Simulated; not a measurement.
**How far a parabola holds: energy against volume of zinc-blende AlSb**

System: zinc-blende AlSb. Method: PBEsol (plane waves, PAW). Numerical settings: plane-wave cutoff 520 eV, 10×10×10 k mesh, Fermi–Dirac smearing 0.01 eV, scalar-relativistic PAW data made under PBE. The cell has no free parameter but its volume, all volumes share cutoff and mesh, and the runs aren't spin-polarised. Energies are free energies at the run's smearing, counted from the lowest row; static lattice.

| V (Å³/atom) | E (meV/atom) |
|---|---|
| 27.427 | ? |
| 28.011 | 8.44 |
| 28.595 | 2.03 |
| 29.178 | 0.00 |
| 29.762 | 1.89 |
| 30.345 | 7.30 |

Task: Using a parabola, estimate the missing E at V = 27.427 from the other rows, showing the fit.

Result: With u = V - 29.2, the rows have u = -1.1890, -0.6050, -0.0220, 0.5620, 1.1450. Least squares gives E = -0.011 - 0.1615·u + 5.7819·u². Residuals (row less fit): 0.085, -0.173, 0.005, 0.166, -0.084; standard error 0.189 (degrees of freedom: 2). The fitted curve has its minimum at V = 29.2, where E = -0.01. Its curvature is d²E/dV² = 2 × 5.7819 meV/Å⁶, so B = V0·d²E/dV² × 0.1602 = 54.1 GPa. At the withheld row, u = -1.7730, so E = -0.011 - 0.1615 × (-1.7730) + 5.7819 × (-1.7730)² = 18.451 meV/atom. The calculation gives 19.71 meV/atom, 1.259 meV/atom above the prediction (6.4 % of the range of E in the table). The row lies outside the fitted rows, so this is an extrapolation. From the scatter of the fitted rows alone, a prediction at this place has a standard error of 0.448 meV/atom, so the miss is 2.8 times that.

The residuals are curvature that a parabola lacks, not noise. A solid that stiffens under compression and softens on expansion lies above the parabola at the compressed end and under it at the expanded end, as this row does. A third-order Birch-Murnaghan fit to the whole scan has B0 = 53.8 GPa. Only scans are tabulated whose curvature falls smoothly with volume, and where the parabola meets the shown rows within 5 % of their range and misses the end by 0.1 meV or more.

Measured, for comparison: bulk modulus 58.2 GPa (temperature not stated, no zero-point or thermal correction; as tabulated in Toher et al. (2017), arXiv:1611.05714). Computed less measured: bulk modulus -8 %.

Spin–orbit coupling is not included.

The program is a first-principles code.
